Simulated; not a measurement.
# SiPO (doublet): PBE, BLYP, r2SCAN, B97M-V, PBE0, B3LYP, wB97M-V over vertical spin and charge gaps, def2-QZVPP

How well do these functionals follow the top wave-function level for SiPO (doublet) over vertical spin and charge gaps?

Program: an electronic-structure code, Gaussian basis. Level of theory: def2-QZVPP, all electrons in the functionals. These are calculated values, not measurements.

To be run: PBE, BLYP, r2SCAN, B97M-V, PBE0, B3LYP, wB97M-V, at charge 0, doublet; charge 0, quartet; charge 1, singlet; charge 1, triplet.

2 further runs of the same task are left out: 2 set aside as unsound or not needed.

## 1. The geometry

The geometry is a PBE0/def2-TZVP stationary point (not a proven minimum).

3 atoms, charge 0, spin multiplicity 2.

Atoms are counted from 1 here; the program's logs count them from 0.

Bond lengths: O1–Si2 1.512 Å, Si2–P3 2.058 Å. Angles: O1–Si2–P3 180.0°.

No dispersion term is added; B97M-V, wB97M-V hold VV10 nonlocal correlation. B3LYP takes the VWN-RPA correlation.

The geometry shown and the zero of energy belong to the point charge 0, doublet. The yardstick, UCCSD(T), and other wave-function levels (R restricted, U unrestricted, valence and pair active spaces) come from earlier runs.

## 2. PBE, charge 0, doublet

The input, in.yaml:

```yaml
crystal:
  periodic: [false, false, false]
  atoms:
    - {symbol: O, position_ang: [0.000000, 0.000000, 1.693600]}
    - {symbol: Si, position_ang: [0.000000, 0.000000, 0.182000]}
    - {symbol: P, position_ang: [0.000000, 0.000000, -1.875600]}
basis:
  gaussian: {orbitals: "def2-QZVPP.json"}
magnetization: {spin_polarized: true, initial_magnetization: 1}
hamiltonian: {xc: {name: PBE}}
output: {orbitals: {seedname: orbitals}}
```

The run is started by

```sh
$ dft run in.yaml --threads 1 --pin off --events-out ev --progress --plain --max-ram 2393MiB
```

Output, cut to the lines that bear on the results:

```text
Functional definition: PBE
  name "PBE"
  cite "Perdew, Burke & Ernzerhof, Phys. Rev. Lett. 77, 3865 (1996) doi:10.1103/PhysRevLett.77.3865"
  parent pbe
[...]
873 factors; their error is unknown
[...]
mean field -19203.78662137 eV, -705.7261415411 hartree, gradient 1.6e-5 eV, S^2 0.754630; 1 other end points of the search recorded, 0 dependent functions left out
reference -19203.78665608 eV, -705.7261428170 hartree; 19, 18 occupied and 178, 179 virtual orbitals, 873 factors
Total energy: -19203.78665608 eV, -705.7261428170 hartree
```

Wall time 7.5 s (1 thread of Arm Neoverse V2, shared host); peak memory 0.36 GiB.

From the report: ⟨S²⟩ of the determinant 0.755 (pure doublet: 0.75).

## 3. PBE, charge 0, quartet

Edit in.yaml of step 2 so:

```diff
@@ -8,3 +8,3 @@
   gaussian: {orbitals: "def2-QZVPP.json"}
-magnetization: {spin_polarized: true, initial_magnetization: 1}
+magnetization: {spin_polarized: true, initial_magnetization: 3}
 hamiltonian: {xc: {name: PBE}}
```

The command is unchanged.

Output, cut to the lines that bear on the results:

```text
Functional definition: PBE
  name "PBE"
  cite "Perdew, Burke & Ernzerhof, Phys. Rev. Lett. 77, 3865 (1996) doi:10.1103/PhysRevLett.77.3865"
  parent pbe
[...]
873 factors; their error is unknown
[...]
mean field -19201.23257560 eV, -705.6322820903 hartree, gradient 2.7e-5 eV, S^2 3.753470; 9 other end points of the search recorded, 0 dependent functions left out
reference -19201.23260982 eV, -705.6322833480 hartree; 20, 17 occupied and 177, 180 virtual orbitals, 873 factors
Total energy: -19201.23260982 eV, -705.6322833480 hartree
```

Wall time 24 s (1 thread of Arm Neoverse V2, shared host); peak memory 0.44 GiB.

From the report: ⟨S²⟩ of the determinant 3.753 (pure quartet: 3.75).

From charge 0, doublet: +58.9 kcal/mol.

## 4. PBE, charge 1, singlet

Edit in.yaml of step 3 so:

```diff
@@ -8,3 +8,4 @@
   gaussian: {orbitals: "def2-QZVPP.json"}
-magnetization: {spin_polarized: true, initial_magnetization: 3}
+total_charge: 1
+magnetization: {spin_polarized: true, initial_magnetization: 0}
 hamiltonian: {xc: {name: PBE}}
```

Launched as before.

Output, cut to the lines that bear on the results:

```text
Functional definition: PBE
  name "PBE"
  cite "Perdew, Burke & Ernzerhof, Phys. Rev. Lett. 77, 3865 (1996) doi:10.1103/PhysRevLett.77.3865"
  parent pbe
[...]
873 factors; their error is unknown
[...]
mean field -19194.18968647 eV, -705.3734606886 hartree, gradient 2.1e-5 eV, S^2 1.009133; 7 other end points of the search recorded, 0 dependent functions left out
reference -19194.18972346 eV, -705.3734620482 hartree; 18, 18 occupied and 179, 179 virtual orbitals, 873 factors
Total energy: -19194.18972346 eV, -705.3734620482 hartree
```

Run time: 32 s. Hardware: 1 thread of Arm Neoverse V2, shared host; peak memory 0.45 GiB.

From the report: ⟨S²⟩ of the determinant 1.009 (pure singlet: 0.00). The determinant is far from a pure spin state, so its energy mixes those of several spin states (harmless only where they are near-degenerate, as at dissociation).

From charge 0, doublet: +221.3 kcal/mol.

## 5. PBE, charge 1, triplet

Edit in.yaml of step 4 so:

```diff
@@ -9,3 +9,3 @@
 total_charge: 1
-magnetization: {spin_polarized: true, initial_magnetization: 0}
+magnetization: {spin_polarized: true, initial_magnetization: 2}
 hamiltonian: {xc: {name: PBE}}
```

The command is unchanged.

Output, cut to the lines that bear on the results:

```text
Functional definition: PBE
  name "PBE"
  cite "Perdew, Burke & Ernzerhof, Phys. Rev. Lett. 77, 3865 (1996) doi:10.1103/PhysRevLett.77.3865"
  parent pbe
[...]
873 factors; their error is unknown
[...]
mean field -19194.45675665 eV, -705.3832753369 hartree, gradient 5.8e-5 eV, S^2 2.008785; 0 other end points of the search recorded, 0 dependent functions left out
reference -19194.45679455 eV, -705.3832767298 hartree; 19, 17 occupied and 178, 180 virtual orbitals, 873 factors
Total energy: -19194.45679455 eV, -705.3832767298 hartree
```

Wall time 4.3 s (1 thread of Arm Neoverse V2, shared host).

From the report: ⟨S²⟩ of the determinant 2.009 (pure triplet: 2.00).

From charge 0, doublet: +215.2 kcal/mol.

## 6. BLYP, charge 0, doublet

The input, in.yaml:

```yaml
crystal:
  periodic: [false, false, false]
  atoms:
    - {symbol: O, position_ang: [0.000000, 0.000000, 1.693600]}
    - {symbol: Si, position_ang: [0.000000, 0.000000, 0.182000]}
    - {symbol: P, position_ang: [0.000000, 0.000000, -1.875600]}
basis:
  gaussian: {orbitals: "def2-QZVPP.json"}
magnetization: {spin_polarized: true, initial_magnetization: 1}
hamiltonian: {xc: {name: BLYP}}
```

Same command.

Output, cut to the lines that bear on the results:

```text
Functional definition: BLYP
  name "BLYP"
  cite "Becke, Phys. Rev. A 38, 3098 (1988) doi:10.1103/PhysRevA.38.3098"
  cite "Lee, Yang & Parr, Phys. Rev. B 37, 785 (1988) doi:10.1103/PhysRevB.37.785"
[...]
873 factors; their error is unknown
[...]
mean field -19214.21682671 eV, -706.1094445176 hartree, gradient 6.0e-5 eV, S^2 0.753683; 1 other end points of the search recorded, 0 dependent functions left out
reference -19214.21709847 eV, -706.1094545046 hartree; 19, 18 occupied and 178, 179 virtual orbitals, 873 factors
Total energy: -19214.21709847 eV, -706.1094545046 hartree
```

Wall time 8 s (1 thread of Arm Neoverse V2, shared host); peak memory 0.36 GiB.

From the report: ⟨S²⟩ of the determinant 0.754 (pure doublet: 0.75).

## 7. BLYP, charge 0, quartet

Edit in.yaml of step 6 so:

```diff
@@ -8,3 +8,3 @@
   gaussian: {orbitals: "def2-QZVPP.json"}
-magnetization: {spin_polarized: true, initial_magnetization: 1}
+magnetization: {spin_polarized: true, initial_magnetization: 3}
 hamiltonian: {xc: {name: BLYP}}
```

Same command.

Output, cut to the lines that bear on the results:

```text
Functional definition: BLYP
  name "BLYP"
  cite "Becke, Phys. Rev. A 38, 3098 (1988) doi:10.1103/PhysRevA.38.3098"
  cite "Lee, Yang & Parr, Phys. Rev. B 37, 785 (1988) doi:10.1103/PhysRevB.37.785"
[...]
873 factors; their error is unknown
[...]
mean field -19211.63686871 eV, -706.0146328098 hartree, gradient 5.0e-5 eV, S^2 3.752532; 8 other end points of the search recorded, 0 dependent functions left out
reference -19211.63713691 eV, -706.0146426659 hartree; 20, 17 occupied and 177, 180 virtual orbitals, 873 factors
Total energy: -19211.63713691 eV, -706.0146426659 hartree
```

Wall time 25 s (1 thread of Arm Neoverse V2, shared host); peak memory 0.45 GiB.

From the report: ⟨S²⟩ of the determinant 3.753 (pure quartet: 3.75).

From charge 0, doublet: +59.5 kcal/mol.

## 8. BLYP, charge 1, singlet

Edit in.yaml of step 7 so:

```diff
@@ -8,3 +8,4 @@
   gaussian: {orbitals: "def2-QZVPP.json"}
-magnetization: {spin_polarized: true, initial_magnetization: 3}
+total_charge: 1
+magnetization: {spin_polarized: true, initial_magnetization: 0}
 hamiltonian: {xc: {name: BLYP}}
```

Same command.

Output, cut to the lines that bear on the results:

```text
Functional definition: BLYP
  name "BLYP"
  cite "Becke, Phys. Rev. A 38, 3098 (1988) doi:10.1103/PhysRevA.38.3098"
  cite "Lee, Yang & Parr, Phys. Rev. B 37, 785 (1988) doi:10.1103/PhysRevB.37.785"
[...]
873 factors; their error is unknown
[...]
mean field -19204.80412147 eV, -705.7635339804 hartree, gradient 1.8e-5 eV, S^2 1.007576; 6 other end points of the search recorded, 0 dependent functions left out
reference -19204.80440333 eV, -705.7635443384 hartree; 18, 18 occupied and 179, 179 virtual orbitals, 873 factors
Total energy: -19204.80440333 eV, -705.7635443384 hartree
```

It took 33 s on 1 thread of Arm Neoverse V2, shared host; peak memory 0.45 GiB.

From the report: ⟨S²⟩ of the determinant 1.008 (pure singlet: 0.00). The determinant is far from a pure spin state, so its energy mixes those of several spin states (harmless only where they are near-degenerate, as at dissociation).

From charge 0, doublet: +217.1 kcal/mol.

## 9. BLYP, charge 1, triplet

Edit in.yaml of step 8 so:

```diff
@@ -9,3 +9,3 @@
 total_charge: 1
-magnetization: {spin_polarized: true, initial_magnetization: 0}
+magnetization: {spin_polarized: true, initial_magnetization: 2}
 hamiltonian: {xc: {name: BLYP}}
```

Same command.

Output, cut to the lines that bear on the results:

```text
Functional definition: BLYP
  name "BLYP"
  cite "Becke, Phys. Rev. A 38, 3098 (1988) doi:10.1103/PhysRevA.38.3098"
  cite "Lee, Yang & Parr, Phys. Rev. B 37, 785 (1988) doi:10.1103/PhysRevB.37.785"
[...]
873 factors; their error is unknown
[...]
mean field -19205.01871309 eV, -705.7714200769 hartree, gradient 1.1e-5 eV, S^2 2.007847; 0 other end points of the search recorded, 0 dependent functions left out
reference -19205.01899617 eV, -705.7714304800 hartree; 19, 17 occupied and 178, 180 virtual orbitals, 873 factors
Total energy: -19205.01899617 eV, -705.7714304800 hartree
```

Run time: 4.9 s. Hardware: 1 thread of Arm Neoverse V2, shared host.

From the report: ⟨S²⟩ of the determinant 2.008 (pure triplet: 2.00).

From charge 0, doublet: +212.1 kcal/mol.

## 10. r2SCAN, charge 0, doublet

Edit in.yaml of step 9 so:

```diff
@@ -8,4 +8,3 @@
   gaussian: {orbitals: "def2-QZVPP.json"}
-total_charge: 1
-magnetization: {spin_polarized: true, initial_magnetization: 2}
-hamiltonian: {xc: {name: BLYP}}
+magnetization: {spin_polarized: true, initial_magnetization: 1}
+hamiltonian: {xc: {name: r2SCAN}}
```

Same command.

Output, cut to the lines that bear on the results:

```text
Functional definition: r2SCAN
  name "r2SCAN"
  cite "Furness, Kaplan, Ning, Perdew & Sun, J. Phys. Chem. Lett. 11, 8208 (2020) doi:10.1021/acs.jpclett.0c02405"
  cite "Furness, Kaplan, Ning, Perdew & Sun, J. Phys. Chem. Lett. 11, 9248 (2020) doi:10.1021/acs.jpclett.0c03077"
  parent r2scan
[...]
873 factors; their error is unknown
[...]
mean field -19211.52873543 eV, -706.0106589852 hartree, gradient 3.1e-5 eV, S^2 0.759390; 1 other end points of the search recorded, 0 dependent functions left out
reference -19211.52874960 eV, -706.0106595060 hartree; 19, 18 occupied and 178, 179 virtual orbitals, 873 factors
Total energy: -19211.52874960 eV, -706.0106595060 hartree
```

Run time: 16 s. Hardware: 1 thread of Arm Neoverse V2, shared host; peak memory 0.41 GiB.

From the report: ⟨S²⟩ of the determinant 0.759 (pure doublet: 0.75).

## 11. r2SCAN, charge 0, quartet

Edit in.yaml of step 10 so:

```diff
@@ -8,3 +8,3 @@
   gaussian: {orbitals: "def2-QZVPP.json"}
-magnetization: {spin_polarized: true, initial_magnetization: 1}
+magnetization: {spin_polarized: true, initial_magnetization: 3}
 hamiltonian: {xc: {name: r2SCAN}}
```

Launched as before.

Output, cut to the lines that bear on the results:

```text
Functional definition: r2SCAN
  name "r2SCAN"
  cite "Furness, Kaplan, Ning, Perdew & Sun, J. Phys. Chem. Lett. 11, 8208 (2020) doi:10.1021/acs.jpclett.0c02405"
  cite "Furness, Kaplan, Ning, Perdew & Sun, J. Phys. Chem. Lett. 11, 9248 (2020) doi:10.1021/acs.jpclett.0c03077"
  parent r2scan
[...]
873 factors; their error is unknown
[...]
mean field -19208.88787373 eV, -705.9136091077 hartree, gradient 2.2e-5 eV, S^2 3.757927; 4 other end points of the search recorded, 0 dependent functions left out
reference -19208.88788732 eV, -705.9136096071 hartree; 20, 17 occupied and 177, 180 virtual orbitals, 873 factors
Total energy: -19208.88788732 eV, -705.9136096071 hartree
```

Run time: 25 s. Hardware: 1 thread of Arm Neoverse V2, shared host; peak memory 0.44 GiB.

From the report: ⟨S²⟩ of the determinant 3.758 (pure quartet: 3.75).

From charge 0, doublet: +60.9 kcal/mol.

## 12. r2SCAN, charge 1, singlet

Edit in.yaml of step 11 so:

```diff
@@ -8,3 +8,4 @@
   gaussian: {orbitals: "def2-QZVPP.json"}
-magnetization: {spin_polarized: true, initial_magnetization: 3}
+total_charge: 1
+magnetization: {spin_polarized: true, initial_magnetization: 0}
 hamiltonian: {xc: {name: r2SCAN}}
```

Same command.

Output, cut to the lines that bear on the results:

```text
Functional definition: r2SCAN
  name "r2SCAN"
  cite "Furness, Kaplan, Ning, Perdew & Sun, J. Phys. Chem. Lett. 11, 8208 (2020) doi:10.1021/acs.jpclett.0c02405"
  cite "Furness, Kaplan, Ning, Perdew & Sun, J. Phys. Chem. Lett. 11, 9248 (2020) doi:10.1021/acs.jpclett.0c03077"
  parent r2scan
[...]
873 factors; their error is unknown
[...]
mean field -19201.91394994 eV, -705.6573221356 hartree, gradient 1.5e-5 eV, S^2 1.020263; 9 other end points of the search recorded, 0 dependent functions left out
reference -19201.91396373 eV, -705.6573226422 hartree; 18, 18 occupied and 179, 179 virtual orbitals, 873 factors
Total energy: -19201.91396373 eV, -705.6573226422 hartree
```

It took 79 s on 1 thread of Arm Neoverse V2, shared host; peak memory 0.54 GiB.

From the report: ⟨S²⟩ of the determinant 1.020 (pure singlet: 0.00). The determinant is far from a pure spin state, so its energy mixes those of several spin states (harmless only where they are near-degenerate, as at dissociation).

From charge 0, doublet: +221.7 kcal/mol.

## 13. r2SCAN, charge 1, triplet

Edit in.yaml of step 12 so:

```diff
@@ -9,3 +9,3 @@
 total_charge: 1
-magnetization: {spin_polarized: true, initial_magnetization: 0}
+magnetization: {spin_polarized: true, initial_magnetization: 2}
 hamiltonian: {xc: {name: r2SCAN}}
```

Launched as before.

Output, cut to the lines that bear on the results:

```text
Functional definition: r2SCAN
  name "r2SCAN"
  cite "Furness, Kaplan, Ning, Perdew & Sun, J. Phys. Chem. Lett. 11, 8208 (2020) doi:10.1021/acs.jpclett.0c02405"
  cite "Furness, Kaplan, Ning, Perdew & Sun, J. Phys. Chem. Lett. 11, 9248 (2020) doi:10.1021/acs.jpclett.0c03077"
  parent r2scan
[...]
873 factors; their error is unknown
[...]
mean field -19202.13818197 eV, -705.6655625106 hartree, gradient 6.0e-5 eV, S^2 2.021210; 0 other end points of the search recorded, 0 dependent functions left out
reference -19202.13819590 eV, -705.6655630225 hartree; 19, 17 occupied and 178, 180 virtual orbitals, 873 factors
Total energy: -19202.13819590 eV, -705.6655630225 hartree
```

Wall time 11 s (1 thread of Arm Neoverse V2, shared host); peak memory 0.28 GiB.

From the report: ⟨S²⟩ of the determinant 2.021 (pure triplet: 2.00).

From charge 0, doublet: +216.6 kcal/mol.

## 14. B97M-V, charge 0, doublet

Edit in.yaml of step 13 so:

```diff
@@ -8,4 +8,3 @@
   gaussian: {orbitals: "def2-QZVPP.json"}
-total_charge: 1
-magnetization: {spin_polarized: true, initial_magnetization: 2}
-hamiltonian: {xc: {name: r2SCAN}}
+magnetization: {spin_polarized: true, initial_magnetization: 1}
+hamiltonian: {xc: {name: B97M-V}}
```

The command is unchanged.

Output, cut to the lines that bear on the results:

```text
Functional definition: B97M-V
  name "B97M-V"
  cite "Mardirossian & Head-Gordon, J. Chem. Phys. 142, 074111 (2015) doi:10.1063/1.4907719"
  cite "Becke, J. Chem. Phys. 107, 8554 (1997) doi:10.1063/1.475007"
  cite "Vydrov & Van Voorhis, J. Chem. Phys. 133, 244103 (2010) doi:10.1063/1.3521275"
  # Of w^i u^j: cxij and so on, Table III.
[...]
  gx(w, u) = cx00 + cx01*u + cx02*u^2 + (cx10 + cx11*u)*w
[...]
  gos(w, u) = cos00 + cos01*u + cos03*u^3 + cos10*w + cos32*w^3*u^2
[...]
      + integral(e_c_pw_mod_opposite_spin*gos(b97_w_opposite, b97_u_opposite)) + vv10(b, c)
873 factors; their error is unknown
[...]
mean field -19208.80924940 eV, -705.9107197169 hartree, gradient 3.8e-5 eV, S^2 0.755980; 3 other end points of the search recorded, 0 dependent functions left out
reference -19208.80930013 eV, -705.9107215813 hartree; 19, 18 occupied and 178, 179 virtual orbitals, 873 factors
Total energy: -19208.80930013 eV, -705.9107215813 hartree
```

Wall time 23 s (1 thread of Arm Neoverse V2, shared host); peak memory 0.47 GiB.

From the report: ⟨S²⟩ of the determinant 0.756 (pure doublet: 0.75).

## 15. B97M-V, charge 0, quartet

Edit in.yaml of step 14 so:

```diff
@@ -8,3 +8,3 @@
   gaussian: {orbitals: "def2-QZVPP.json"}
-magnetization: {spin_polarized: true, initial_magnetization: 1}
+magnetization: {spin_polarized: true, initial_magnetization: 3}
 hamiltonian: {xc: {name: B97M-V}}
```

The command is unchanged.

Output, cut to the lines that bear on the results:

```text
Functional definition: B97M-V
  name "B97M-V"
  cite "Mardirossian & Head-Gordon, J. Chem. Phys. 142, 074111 (2015) doi:10.1063/1.4907719"
  cite "Becke, J. Chem. Phys. 107, 8554 (1997) doi:10.1063/1.475007"
  cite "Vydrov & Van Voorhis, J. Chem. Phys. 133, 244103 (2010) doi:10.1063/1.3521275"
  # Of w^i u^j: cxij and so on, Table III.
[...]
  gx(w, u) = cx00 + cx01*u + cx02*u^2 + (cx10 + cx11*u)*w
[...]
  gos(w, u) = cos00 + cos01*u + cos03*u^3 + cos10*w + cos32*w^3*u^2
[...]
      + integral(e_c_pw_mod_opposite_spin*gos(b97_w_opposite, b97_u_opposite)) + vv10(b, c)
873 factors; their error is unknown
[...]
mean field -19206.10914665 eV, -705.8114927709 hartree, gradient 5.6e-6 eV, S^2 3.757745; 5 other end points of the search recorded, 0 dependent functions left out
reference -19206.10919631 eV, -705.8114945958 hartree; 20, 17 occupied and 177, 180 virtual orbitals, 873 factors
Total energy: -19206.10919631 eV, -705.8114945958 hartree
```

It took 42 s on 1 thread of Arm Neoverse V2, shared host; peak memory 0.5 GiB.

From the report: ⟨S²⟩ of the determinant 3.758 (pure quartet: 3.75).

From charge 0, doublet: +62.3 kcal/mol.

## 16. B97M-V, charge 1, singlet

Edit in.yaml of step 15 so:

```diff
@@ -8,3 +8,4 @@
   gaussian: {orbitals: "def2-QZVPP.json"}
-magnetization: {spin_polarized: true, initial_magnetization: 3}
+total_charge: 1
+magnetization: {spin_polarized: true, initial_magnetization: 0}
 hamiltonian: {xc: {name: B97M-V}}
```

The command is unchanged.

Output, cut to the lines that bear on the results:

```text
Functional definition: B97M-V
  name "B97M-V"
  cite "Mardirossian & Head-Gordon, J. Chem. Phys. 142, 074111 (2015) doi:10.1063/1.4907719"
  cite "Becke, J. Chem. Phys. 107, 8554 (1997) doi:10.1063/1.475007"
  cite "Vydrov & Van Voorhis, J. Chem. Phys. 133, 244103 (2010) doi:10.1063/1.3521275"
  # Of w^i u^j: cxij and so on, Table III.
[...]
  gx(w, u) = cx00 + cx01*u + cx02*u^2 + (cx10 + cx11*u)*w
[...]
  gos(w, u) = cos00 + cos01*u + cos03*u^3 + cos10*w + cos32*w^3*u^2
[...]
      + integral(e_c_pw_mod_opposite_spin*gos(b97_w_opposite, b97_u_opposite)) + vv10(b, c)
873 factors; their error is unknown
[...]
mean field -19199.07377382 eV, -705.5529475882 hartree, gradient 1.4e-5 eV, S^2 1.010265; 8 other end points of the search recorded, 0 dependent functions left out
reference -19199.07382775 eV, -705.5529495700 hartree; 18, 18 occupied and 179, 179 virtual orbitals, 873 factors
Total energy: -19199.07382775 eV, -705.5529495700 hartree
```

Run time: 2.3 min. Hardware: 1 thread of Arm Neoverse V2, shared host; peak memory 0.61 GiB.

From the report: ⟨S²⟩ of the determinant 1.010 (pure singlet: 0.00). The determinant is far from a pure spin state, so its energy mixes those of several spin states (harmless only where they are near-degenerate, as at dissociation).

From charge 0, doublet: +224.5 kcal/mol.

## 17. B97M-V, charge 1, triplet

Edit in.yaml of step 16 so:

```diff
@@ -9,3 +9,3 @@
 total_charge: 1
-magnetization: {spin_polarized: true, initial_magnetization: 0}
+magnetization: {spin_polarized: true, initial_magnetization: 2}
 hamiltonian: {xc: {name: B97M-V}}
```

The command is unchanged.

Output, cut to the lines that bear on the results:

```text
Functional definition: B97M-V
  name "B97M-V"
  cite "Mardirossian & Head-Gordon, J. Chem. Phys. 142, 074111 (2015) doi:10.1063/1.4907719"
  cite "Becke, J. Chem. Phys. 107, 8554 (1997) doi:10.1063/1.475007"
  cite "Vydrov & Van Voorhis, J. Chem. Phys. 133, 244103 (2010) doi:10.1063/1.3521275"
  # Of w^i u^j: cxij and so on, Table III.
[...]
  gx(w, u) = cx00 + cx01*u + cx02*u^2 + (cx10 + cx11*u)*w
[...]
  gos(w, u) = cos00 + cos01*u + cos03*u^3 + cos10*w + cos32*w^3*u^2
[...]
      + integral(e_c_pw_mod_opposite_spin*gos(b97_w_opposite, b97_u_opposite)) + vv10(b, c)
873 factors; their error is unknown
[...]
mean field -19199.40565756 eV, -705.5651440908 hartree, gradient 2.5e-5 eV, S^2 2.012052; 0 other end points of the search recorded, 0 dependent functions left out
reference -19199.40571254 eV, -705.5651461112 hartree; 19, 17 occupied and 178, 180 virtual orbitals, 873 factors
Total energy: -19199.40571254 eV, -705.5651461112 hartree
```

It took 17 s on 1 thread of Arm Neoverse V2, shared host; peak memory 0.34 GiB.

From the report: ⟨S²⟩ of the determinant 2.012 (pure triplet: 2.00).

From charge 0, doublet: +216.9 kcal/mol.

(Part 1 of 2 ends here.)
